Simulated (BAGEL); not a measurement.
# CH2F2 (difluoromethane): B3LYP/aug-cc-pVDZ (density fitting with qzvpp-jkfit)

What is the energy change on altering one bond length of CH2F2 (difluoromethane) at B3LYP/aug-cc-pVDZ (density fitting with qzvpp-jkfit)? 

The results are computed with BAGEL 1.2.2.

16 further runs of the same task are left out: 16 set aside as unsound or not needed.

**The experiment to reproduce.**

NIST CCCBDB quotes, for the gas: dipole moment 1.97 D.

The results are compared with them further down.

## (1) Starting point

CH2F2 has 5 atoms, charge 0, and is taken as a singlet. As SMILES, `FCF`. The shape is that of a PBE0-D4/def2-TZVP optimisation.

Bond lengths: F1–C2 1.351 Å, C2–F3 1.351 Å, C2–H4 1.093 Å, C2–H5 1.094 Å. Angles: F1–C2–F3 108.6°, F1–C2–H4 108.8°, F1–C2–H5 108.8°, F3–C2–H4 108.8°, F3–C2–H5 108.8°, H4–C2–H5 113.0°.

## (2) A single-point energy at B3LYP/aug-cc-pVDZ (density fitting with qzvpp-jkfit)

Input file input.json:

```json
{ "bagel": [

{
  "title": "molecule",
  "basis": "aug-cc-pvdz.json",
  "df_basis": "qzvpp-jkfit",
  "angstrom": true,
  "geometry": [
    { "atom": "F", "xyz": [      -1.073300,       0.191200,       0.698300 ] },
    { "atom": "C", "xyz": [       0.010100,      -0.016900,      -0.082300 ] },
    { "atom": "F", "xyz": [       1.090500,      -0.179200,       0.713200 ] },
    { "atom": "H", "xyz": [      -0.142700,      -0.932900,      -0.659500 ] },
    { "atom": "H", "xyz": [       0.165300,       0.864200,      -0.711100 ] }
  ]
},

{
  "title": "ks",
  "xc_func": "b3lyp"
},

{
  "title": "print",
  "file": "orbitals.molden",
  "orbitals": true
}

]}
```

The basis set aug-cc-pVDZ is read from a file made from the Basis Set Exchange's data (not shown).

Launch:

```bash
BAGEL_NUM_THREADS=1 BAGEL input.json > input.out
```

Standard output:

```text
* using 1 threads per process

  ===============================================================
  ===============================================================

  *** Geometry ***

  { "atom" : "F", "xyz" : [     -2.028243,      0.361316,      1.319596 ] },
  { "atom" : "C", "xyz" : [      0.019086,     -0.031936,     -0.155524 ] },
  { "atom" : "F", "xyz" : [      2.060746,     -0.338639,      1.347753 ] },
  { "atom" : "H", "xyz" : [     -0.269664,     -1.762926,     -1.246274 ] },
  { "atom" : "H", "xyz" : [      0.312372,      1.633101,     -1.343784 ] },

  Number of auxiliary basis functions:      265

  Since a DF basis is specified, we compute 2- and 3-index integrals:
    o Being stored without compression. Storage requirement is 0.016 GB

  Number of basis functions:       87
  Number of electrons      :       26

    * METHOD: MOLECULE                             0.07

  *** Kohn-Sham DFT ***

    * Removing 7492 points whose weight is below 1.00e-10
    * Grid points: 67038

  === Nuclear Repulsion ===
    77.4682105308

       - DIIS with orbital gradients will be used.

  === KS iteration (b3lyp / aug-cc-pvdz.json) ===
      0       -219.48495130          0.10384391           0.23
      1       -188.84967510          0.26066415           0.23
      2       -222.04142114          0.12934734           0.23
      3       -236.13096258          0.08800476           0.23
      4       -238.85893832          0.02564928           0.22
      5       -238.88698408          0.01916310           0.21
      6       -239.01661314          0.00215801           0.23
      7       -239.01821819          0.00043580           0.22
      8       -239.01829155          0.00007902           0.23
      9       -239.01829410          0.00000687           0.23
     10       -239.01829410          0.00000656           0.22
     11       -239.01829412          0.00000146           0.24
     12       -239.01829412          0.00000017           0.26
     13       -239.01829412          0.00000003           0.25
     14       -239.01829412          0.00000003           0.26
     15       -239.01829412          0.00000000           0.29
    * SCF iteration converged.

    * Permanent dipole moment:
           (   -0.001419,     0.021939,     0.754405) a.u.

    * METHOD: KS                                   4.13

    * METHOD: PRINT                                0.02

  ===============================================================
```

Wall time 4.8 s (1 thread of Intel Xeon Platinum 8488C (Sapphire Rapids), shared host); peak memory 0.28 GiB.

## (3) The distorted shape

Input file input.json:

```json
{ "bagel" : [

{
  "title" : "molecule",
  "basis" : "aug-cc-pvdz.json",
  "df_basis" : "qzvpp-jkfit",
  "angstrom" : true,
  "geometry" : [
    { "atom" : "F", "xyz" : [   -1.259544,   -0.866143,    1.452876 ] },
    { "atom" : "C", "xyz" : [   -0.176144,   -1.074243,    0.672276 ] },
    { "atom" : "F", "xyz" : [    0.904256,   -1.236543,    1.467776 ] },
    { "atom" : "H", "xyz" : [   -0.328944,   -1.990243,    0.095076 ] },
    { "atom" : "H", "xyz" : [    0.165300,    0.864200,   -0.711100 ] }
  ]
},
{ "title" : "ks", "xc_func" : "b3lyp" },
{ "title" : "print", "file" : "orbitals.molden", "orbitals" : true }

]}
```

The basis set aug-cc-pVDZ is read from a file made from the Basis Set Exchange's data (not shown).

Launch:

```bash
BAGEL_NUM_THREADS=1 BAGEL input.json > input.out
```

Standard output:

```text
* using 1 threads per process

  ===============================================================
  ===============================================================

  *** Geometry ***

  { "atom" : "F", "xyz" : [     -2.380193,     -1.636773,      2.745538 ] },
  { "atom" : "C", "xyz" : [     -0.332864,     -2.030025,      1.270418 ] },
  { "atom" : "F", "xyz" : [      1.708796,     -2.336728,      2.773695 ] },
  { "atom" : "H", "xyz" : [     -0.621614,     -3.761014,      0.179668 ] },
  { "atom" : "H", "xyz" : [      0.312372,      1.633101,     -1.343784 ] },

  Number of auxiliary basis functions:      265

  Since a DF basis is specified, we compute 2- and 3-index integrals:
    o Being stored without compression. Storage requirement is 0.016 GB

  Number of basis functions:       87
  Number of electrons      :       26

    * METHOD: MOLECULE                             0.07

  *** Kohn-Sham DFT ***

    * Removing 6322 points whose weight is below 1.00e-10
    * Grid points: 68208

  === Nuclear Repulsion ===
    74.0490949383

       - DIIS with orbital gradients will be used.

  === KS iteration (b3lyp / aug-cc-pvdz.json) ===
      0       -219.71012277          0.10021120           0.25
      1       -181.66255582          0.21100571           0.28
      2       -222.57401038          0.11701260           0.23
      3       -236.63912515          0.06595599           0.27
      4       -238.18814404          0.04204741           0.32
      5       -238.77288418          0.01380353           0.29
      6       -238.82235504          0.00706818           0.32
      7       -238.77667097          0.01139830           0.24
      8       -238.84339543          0.00335899           0.24
      9       -238.84983216          0.00054607           0.24
     10       -238.84996905          0.00019074           0.24
     11       -238.84998938          0.00002109           0.28
     12       -238.84998956          0.00000630           0.24
     13       -238.84998959          0.00000059           0.25
     14       -238.84998959          0.00000025           0.25
     15       -238.84998959          0.00000006           0.25
     16       -238.84998959          0.00000001           0.22
     17       -238.84998959          0.00000000           0.22
    * SCF iteration converged.

    * Permanent dipole moment:
           (    0.091716,     0.545116,     0.235726) a.u.

    * METHOD: KS                                   4.97

    * METHOD: PRINT                                0.01

  ===============================================================
```

Wall time 5.4 s (1 thread of Intel Xeon Platinum 8488C (Sapphire Rapids), shared host); peak memory 0.28 GiB.

## (4) Results

At B3LYP/aug-cc-pVDZ (density fitting with qzvpp-jkfit):

| quantity | value |
| --- | --- |
| first shape: total energy | -239.01829 Eh |
| first shape: dipole moment | 1.92 D |
| first shape: HOMO energy | -9.72 eV |
| first shape: LUMO energy | -0.23 eV |
| first shape: HOMO–LUMO gap | 9.49 eV |
| distorted shape: total energy | -238.84999 Eh |
| distorted shape: dipole moment | 1.53 D |
| distorted shape: HOMO energy | -7.52 eV |
| distorted shape: LUMO energy | -4.00 eV |
| distorted shape: HOMO–LUMO gap | 3.52 eV |
| energy change with the C2–H5 bond stretched from 1.094 to 2.406 Å | 4.580 eV |

In words: One bond (distorted shape) is far stretched, which a spin-restricted single reference describes badly; a broken-symmetry solution may lie lower. With the C2–H5 bond stretched from 1.094 to 2.406 Å the energy rises by 4.58 eV (106 kcal/mol). The first shape isn't relaxed at this level, so the change isn't measured from a minimum. A restricted reference can't describe the breaking bond well at this length. Experiment gives 1.97 D for the dipole moment (NIST CCCBDB), so the computed value is 0.05 D (2.6 %) too low.
